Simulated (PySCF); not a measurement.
**PBE0/aug-cc-pVDZ run of CH2F2 (SMILES FCF)**

Aim: the energy change on altering one bond length of CH2F2 at PBE0/aug-cc-pVDZ, from 2 runs. The job is set up through a Python script.

The calculation is run with PySCF 2.14.0.

4 further runs of the same task are left out: 4 set aside as unsound or not needed. Runs told in other sessions of the task aren't counted.

**What was measured.**

NIST CCCBDB quotes, for the gas: dipole moment 1.97 D.

How close the calculation comes is told below.

### 1 Starting point

The species is CH2F2 (5 atoms), meant as a singlet with charge 0. SMILES: `FCF`. The shape is that of a PBE0-D4/def2-TZVP optimisation.

Bond lengths: F1–C2 1.351 Å, C2–F3 1.351 Å, C2–H4 1.093 Å, C2–H5 1.094 Å. Angles: F1–C2–F3 108.6°, F1–C2–H4 108.8°, F1–C2–H5 108.8°, F3–C2–H4 108.8°, F3–C2–H5 108.8°, H4–C2–H5 113.0°.

### 2 The energy at PBE0/aug-cc-pVDZ

job.py reads:

```python
from pyscf import gto, dft

molecule = gto.Mole()
molecule.atom = '''
F     -2.028243     0.361316     1.319596
C      0.019086    -0.031936    -0.155524
F      2.060746    -0.338639     1.347753
H     -0.269664    -1.762926    -1.246274
H      0.312372     1.633101    -1.343784
'''
molecule.basis = 'aug-cc-pvdz'
molecule.max_memory = 1860
molecule.verbose = 4
molecule.unit = 'bohr'
molecule.charge = 0
molecule.spin = 0
molecule.build()

mf = dft.RKS(molecule)
mf.xc = 'pbe0'
mf.grids.level = 5
mf.conv_tol = 1e-10
mf.kernel()
if not mf.converged:
    mf = mf.newton().run(mf.mo_coeff, mf.mo_occ)

etot = mf.e_tot
print('E = %.10f Eh' % etot)
```

The run is started by

```console
$ OMP_NUM_THREADS=1 python job.py
```

Standard output:

```text
PySCF version 2.14.0

[INPUT] num. atoms = 5
[INPUT] num. electrons = 26
[INPUT] charge = 0
[INPUT] spin (= nelec alpha-beta = 2S) = 0
[INPUT] symmetry False subgroup None
[INPUT] Mole.unit = bohr
[INPUT] Symbol           X                Y                Z      unit          X                Y                Z       unit  Magmom
[INPUT]  1 F     -1.073299973808   0.191200193141   0.698300130821 AA   -2.028243000000   0.361316000000   1.319596000000 Bohr   0.0
[INPUT]  2 C      0.010099876248  -0.016899803408  -0.082299756551 AA    0.019086000000  -0.031936000000  -0.155524000000 Bohr   0.0
[INPUT]  3 F      1.090499820695  -0.179200041529   0.713200173549 AA    2.060746000000  -0.338639000000   1.347753000000 Bohr   0.0
[INPUT]  4 H     -0.142700043406  -0.932900263738  -0.659499799362 AA   -0.269664000000  -1.762926000000  -1.246274000000 Bohr   0.0
[INPUT]  5 H      0.165300143730   0.864199832331  -0.711099869199 AA    0.312372000000   1.633101000000  -1.343784000000 Bohr   0.0

nuclear repulsion = 77.4682153341307
number of shells = 34
number of NR pGTOs = 127
number of NR cGTOs = 87
basis = aug-cc-pvdz
ecp = {}

******** <class 'pyscf.dft.rks.RKS'> ********
method = RKS
initial guess = minao
damping factor = 0
level_shift factor = 0
DIIS = <class 'pyscf.scf.diis.CDIIS'>
diis_start_cycle = 1
diis_space = 8
diis_damp = 0
SCF conv_tol = 1e-10
SCF conv_tol_grad = None
SCF max_cycles = 50
direct_scf = True
direct_scf_tol = 1e-13
XC library pyscf.dft.libxc version 7.0.0
    S. Lehtola, C. Steigemann, M. J.T. Oliveira, and M. A.L. Marques.,  SoftwareX 7, 1–5 (2018)
XC functionals = pbe0
radial grids:
    Treutler-Ahlrichs [JCP 102, 346 (1995); DOI:10.1063/1.469408] (M4) radial grids

becke partition: Becke, JCP 88, 2547 (1988); DOI:10.1063/1.454033
pruning grids: <function nwchem_prune>
grids dens level: 5
symmetrized grids: False
atomic radii adjust function: <function treutler_atomic_radii_adjust>
small_rho_cutoff = 0
Set gradient conv threshold to 1e-05
Initial guess from minao.
tot grids = 177816
init E= -239.015262061841
  HOMO = -0.362710248629907  LUMO = -0.00294746701363913  gap/eV = 9.78964
cycle= 1 E= -238.727225936355  delta_E= 0.288  |g|= 0.563  |ddm|= 2.36
  HOMO = -0.33283089974312  LUMO = -0.00754985065920355  gap/eV = 8.85135
cycle= 2 E= -238.67085006218  delta_E= 0.0564  |g|= 0.829  |ddm|= 0.753
  HOMO = -0.367973091273557  LUMO = 0.000939069976152673  gap/eV = 10.03861
cycle= 3 E= -238.780863235229  delta_E= -0.11  |g|= 0.0288  |ddm|= 0.443
  HOMO = -0.363798640572421  LUMO = 0.00172305053850064  gap/eV = 9.94635
cycle= 4 E= -238.780974642845  delta_E= -0.000111  |g|= 0.00935  |ddm|= 0.0232
  HOMO = -0.365522328181117  LUMO = 0.00158990248806212  gap/eV = 9.98963
cycle= 5 E= -238.780990657496  delta_E= -1.6e-05  |g|= 0.00229  |ddm|= 0.00789
  HOMO = -0.365192120540618  LUMO = 0.00163872723141534  gap/eV = 9.98198
cycle= 6 E= -238.780991917802  delta_E= -1.26e-06  |g|= 0.000106  |ddm|= 0.00203
  HOMO = -0.365207007380537  LUMO = 0.0016323779587939  gap/eV = 9.98221
cycle= 7 E= -238.780991921049  delta_E= -3.25e-09  |g|= 2.31e-05  |ddm|= 0.000148
  HOMO = -0.365205267671564  LUMO = 0.00163338903076049  gap/eV = 9.98219
cycle= 8 E= -238.780991921143  delta_E= -9.38e-11  |g|= 3.75e-06  |ddm|= 1.84e-05
  HOMO = -0.365204714251818  LUMO = 0.0016334425769795  gap/eV = 9.98217
Extra cycle  E= -238.780991921143  delta_E= 5.12e-13  |g|= 5.07e-06  |ddm|= 5.34e-06
converged SCF energy = -238.780991921143
E = -238.7809919211 Eh
```

Run time: 4.2 s. Hardware: 1 thread of AMD EPYC 9R45 (Zen 5), shared host; peak memory 0.42 GiB.

### 3 The distorted shape

run.py reads:

```python
from pyscf import gto, dft

system = gto.M(
    atom='''
F       -1.259544      -0.866143       1.452876
C       -0.176144      -1.074243       0.672276
F        0.904256      -1.236543       1.467776
H       -0.328944      -1.990243       0.095076
H        0.165300       0.864200      -0.711100
''',
    charge=0,
    verbose=3,
    basis='aug-cc-pvdz',
    max_memory=1860,
)

mf = dft.RKS(system, xc='pbe0')
mf.grids.level = 5
mf.conv_tol = 1e-10
mf.kernel()
if not mf.converged:
    mf = mf.newton().run(mf.mo_coeff, mf.mo_occ)

etot = mf.e_tot
print('E(%s) = %.9f' % ('PBE0', etot))
```

The run is started by

```console
$ OMP_NUM_THREADS=1 python run.py
```

Standard output:

```text
converged SCF energy = -238.605513476403
E(PBE0) = -238.605513476
```

It took 4.8 s on 1 thread of AMD EPYC 9R45 (Zen 5), shared host; peak memory 0.42 GiB.

### 4 Results

Level: PBE0/aug-cc-pVDZ.

| quantity | value |
| --- | --- |
| first shape: total energy | -238.78099 Eh |
| first shape: dipole moment | 1.90 D |
| first shape: HOMO energy | -9.94 eV |
| first shape: LUMO energy | 0.04 eV |
| first shape: HOMO–LUMO gap | 9.98 eV |
| distorted shape: total energy | -238.60551 Eh |
| distorted shape: dipole moment | 1.50 D |
| distorted shape: HOMO energy | -7.62 eV |
| distorted shape: LUMO energy | -3.70 eV |
| distorted shape: HOMO–LUMO gap | 3.92 eV |
| energy change with the C2–H5 bond stretched from 1.094 to 2.406 Å | 4.775 eV |

What this shows: One bond (distorted shape) is far stretched, which a spin-restricted single reference describes badly; a broken-symmetry solution may lie lower. With the C2–H5 bond stretched from 1.094 to 2.406 Å the energy rises by 4.78 eV (461 kJ/mol). The first shape isn't relaxed at this level, so the change isn't measured from a minimum. A restricted reference can't describe the breaking bond well at this length. Experiment gives 1.97 D for the dipole moment (NIST CCCBDB), so the computed value is 0.07 D (3 %) too low. Mulliken charges (distorted shape) run from -0.31 on F1 to +0.81 on C2; in a basis this large or diffuse they mean little.
